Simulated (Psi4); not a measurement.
# C3H6 (propene) at wB97X/cc-pVDZ

What is the vertical singlet–triplet gap of C3H6 (propene) at wB97X/cc-pVDZ? Input form: a Python script.

The calculation is run with Psi4 1.11.

2 further runs of the same task are left out: 2 set aside as unsound or not needed.

**The experiment to reproduce.**

From NIST CCCBDB, for the gas: dipole moment 0.36 D.

How close the calculation comes is told below.

## Step 1: The system as given

The species is C3H6 (9 atoms), meant as a singlet with charge 0. SMILES: `C=CC`. The coordinates come from a PBE0-D4/def2-TZVP relaxation.

Bond lengths: C1–C2 1.325 Å, C2–C3 1.490 Å, C1–H4 1.086 Å, C1–H5 1.084 Å, C2–H6 1.088 Å, C3–H7 1.095 Å, C3–H8 1.095 Å, C3–H9 1.092 Å. Some angles: C1–C2–C3 125.1°, C1–C2–H6 118.7°, C3–C2–H6 116.2°, C2–C1–H4 121.4°, C2–C1–H5 121.6°, C2–C3–H7 111.0°, C2–C3–H8 111.0°, C2–C3–H9 111.5°, H4–C1–H5 117.0°, H7–C3–H8 106.6°.

## Step 2: A single-point energy at wB97X/cc-pVDZ

File c3h6.py:

```python
import psi4

psi4.set_memory('1600 MB')
psi4.set_num_threads(1)
psi4.set_output_file('output.dat', False)

mol = psi4.geometry("""
C
C 1 1.325456
C 2 1.489709 1 125.10552
H 1 1.08593 2 121.40526 3 0.01461
H 1 1.08373 4 116.99948 2 -179.99505
H 2 1.08849 1 118.71729 5 0.01561
H 3 1.094585 2 111.01457 6 -59.19719
H 3 1.09466 7 106.56977 2 -120.99905
H 3 1.091697 7 108.30056 8 -116.32554
symmetry c1
""")

psi4.set_options({
    'reference': 'rks',
    'puream': True,
    'e_convergence': 1e-09,
    'd_convergence': 1e-08,
    'scf_type': 'pk',
    'dft_radial_points': 99,
    'dft_spherical_points': 590,
})

E, wfn = psi4.energy("wb97x/cc-pVDZ", return_wfn=True)
psi4.oeprop(wfn, "WIBERG_LOWDIN_INDICES", "LOWDIN_CHARGES", "MAYER_INDICES")
print(f'total energy {E:.8f} hartree = {E * 27.211386:.5f} eV')
```

Run with:

```bash
$ python c3h6.py
```

output.dat, shortened:

```text
[...]
  Running in c1 symmetry.
[...]
  Nuclear repulsion =   70.998131704016544
[...]
  Multiplicity = 1
[...]
  Nalpha       = 12
  Nbeta        = 12
[...]
    Number of basis functions: 72
[...]
   @RKS iter   1:  -117.73541484408860   -5.58821e-01   6.71883e-03 DIIS/ADIIS
[...]
   @RKS iter  11:  -117.87363761455312   -3.76588e-12   5.73214e-09 DIIS
[...]
    Orbital Energies [Eh]
    ---------------------
    Doubly Occupied:
       1A    -10.271550     2A    -10.264871     3A    -10.257490
       4A     -0.918838     5A     -0.811021     6A     -0.669637
       7A     -0.577378     8A     -0.526467     9A     -0.519777
      10A     -0.472315    11A     -0.444010    12A     -0.354283
[...]
  @RKS Final Energy:  -117.87363761455312
   => Energetics <=
    Nuclear Repulsion Energy =             70.9981317040165436
    One-Electron Energy =                -297.3250563992963293
    Two-Electron Energy =                 120.9908442060432492
    DFT Exchange-Correlation Energy =     -12.5375571253165781
    Empirical Dispersion Energy =           0.0000000000000000
    VV10 Nonlocal Energy =                  0.0000000000000000
    Total Energy =                       -117.8736376145531182
[...]
 Multipole Moments:
 ------------------------------------------------------------------------------------
     Multipole            Electronic (a.u.)      Nuclear  (a.u.)        Total (a.u.)
 ------------------------------------------------------------------------------------
 L = 1.  Multiply by 2.5417464519 to convert [e a0] to [Debye]
 Dipole X            :          0.0002115           -0.0002276           -0.0000161
 Dipole Y            :          0.9301122           -0.9783208           -0.0482085
 Dipole Z            :         -0.6126115            0.7647536            0.1521420
 Magnitude           :                                                    0.1595972
[...]
```

Standard output:

```text
total energy -117.87363761 hartree = -3207.50505 eV
```

Wall time 28 s (1 thread of Intel Xeon Platinum 8259CL at 2.50GHz (Skylake/Cascade Lake), shared host); peak memory 0.84 GiB.

## Step 3: The triplet: energy and forces at U-wB97X/cc-pVDZ

File c3h6.xyz:

```xyz
9
C3H6
C     -1.129400     0.554100    -0.580200
C      0.157600     0.266300    -0.447400
C      0.744900    -0.543600     0.656400
H     -1.864800     0.202700     0.137400
H     -1.495500     1.149800    -1.408200
H      0.857000     0.641500    -1.192300
H      1.261600    -1.425300     0.264300
H      1.490400     0.033400     1.212800
H     -0.021900    -0.879100     1.357300
```

File run.py:

```python
import psi4

psi4.set_memory('1600 MB')
psi4.set_num_threads(1)
psi4.set_output_file('output.dat', False)

with open('c3h6.xyz') as f:
    atoms = ''.join(f.readlines()[2:])
mol = psi4.geometry('0 3\n' + atoms + 'symmetry c1')

psi4.set_options({
    'reference': 'uks',
    'puream': True,
    'e_convergence': 1e-09,
    'd_convergence': 1e-08,
    'scf_type': 'pk',
    'dft_radial_points': 99,
    'dft_spherical_points': 590,
    'maxiter': 100,
})

e, wfn = psi4.gradient('wb97x/cc-pVDZ', return_wfn=True)
psi4.oeprop(wfn, 'LOWDIN_CHARGES', 'QUADRUPOLE', 'MULLIKEN_CHARGES')
print('gradient / Eh bohr^-1')
print(e.np.round(6))
print(f'energy = {wfn.energy():.10f} Eh')
```

Run with:

```bash
$ python run.py
```

output.dat, shortened:

```text
[...]
  Running in c1 symmetry.
[...]
  Nuclear repulsion =   70.998120861376321
[...]
  Multiplicity = 3
[...]
  Nalpha       = 13
  Nbeta        = 11
[...]
    Number of basis functions: 72
[...]
   @UKS iter   1:  -117.54990854182293   -3.73315e-01   6.76757e-03 ADIIS/DIIS
[...]
   @UKS iter  13:  -117.70569092351258   -1.47793e-12   3.80509e-09 DIIS
[...]
   @S^2 Observed:                2.007457649E+00
[...]
  @UKS Final Energy:  -117.70569092351258
   => Energetics <=
    Nuclear Repulsion Energy =             70.9981208613763215
    One-Electron Energy =                -297.0899807003680735
    Two-Electron Energy =                 120.9620783003279030
    DFT Exchange-Correlation Energy =     -12.5759093848487336
    Empirical Dispersion Energy =           0.0000000000000000
    VV10 Nonlocal Energy =                  0.0000000000000000
    Total Energy =                       -117.7056909235125772
[...]
  -Total Gradient:
     Atom            X                  Y                   Z
    ------   -----------------  -----------------  -----------------
       1        0.201338862052    -0.042756523348     0.017298430572
       2       -0.207709124028     0.046020738754    -0.020779532081
       3        0.009173314102    -0.008296437636     0.010479293361
       4        0.005271102721     0.000626480102    -0.002252675795
       5        0.004125725262    -0.002621310964     0.003055585619
       6       -0.004624945861    -0.000532217932     0.001912912818
       7       -0.005003851650     0.007607380131     0.000766388323
       8       -0.006553104191    -0.002479605665    -0.005781326480
       9        0.003991031927     0.002428067139    -0.004695823781
[...]
  Mulliken Charges: (a.u.)
   Center  Symbol    Alpha    Beta     Spin     Total
       1     C     3.54131  2.46924  1.07207 -0.01055
       2     C     3.59312  2.58948  1.00364 -0.18260
       3     C     2.97101  3.02401 -0.05300  0.00498
       4     H     0.46758  0.50479 -0.03721  0.02764
       5     H     0.46228  0.49928 -0.03700  0.03843
       6     H     0.47852  0.51846 -0.03995  0.00302
       7     H     0.49889  0.45341  0.04548  0.04770
       8     H     0.49887  0.45342  0.04546  0.04771
       9     H     0.48842  0.48791  0.00051  0.02368
   Total alpha = 13.00000, Total beta = 11.00000, Total charge = -0.00000
[...]
```

Standard output:

```text
gradient / Eh bohr^-1
[[ 0.201339 -0.042757  0.017298]
 [-0.207709  0.046021 -0.02078 ]
 [ 0.009173 -0.008296  0.010479]
 [ 0.005271  0.000626 -0.002253]
 [ 0.004126 -0.002621  0.003056]
 [-0.004625 -0.000532  0.001913]
 [-0.005004  0.007607  0.000766]
 [-0.006553 -0.00248  -0.005781]
 [ 0.003991  0.002428 -0.004696]]
energy = -117.7056909235 Eh
```

Run time: 54 s. Hardware: 1 thread of Intel Xeon Platinum 8259CL at 2.50GHz (Skylake/Cascade Lake), shared host; peak memory 0.84 GiB.

## Step 4: Outcome

At wB97X/cc-pVDZ:

| quantity | value |
| --- | --- |
| singlet: total energy | -117.87364 Eh |
| singlet: dipole moment | 0.41 D |
| singlet: HOMO energy | -9.64 eV |
| singlet: LUMO energy | 3.08 eV |
| singlet: HOMO–LUMO gap | 12.72 eV |
| triplet: total energy | -117.70569 Eh |
| triplet: dipole moment | 0.30 D |
| triplet: HOMO energy (highest over α and β) | -5.04 eV |
| triplet: LUMO energy (lowest over α and β) | -1.58 eV |
| triplet: ⟨S²⟩ | 2.007 |
| triplet: largest force on an atom | 10.992 eV/Å |
| vertical energy of the triplet above the singlet | 4.570 eV |

**Reading.** At this shape the triplet lies 4.57 eV (441 kJ/mol) above the singlet. At wB97X/cc-pVDZ: The measured dipole moment is 0.36 D (NIST CCCBDB); the computed value is 0.05 D (13 %) too high.
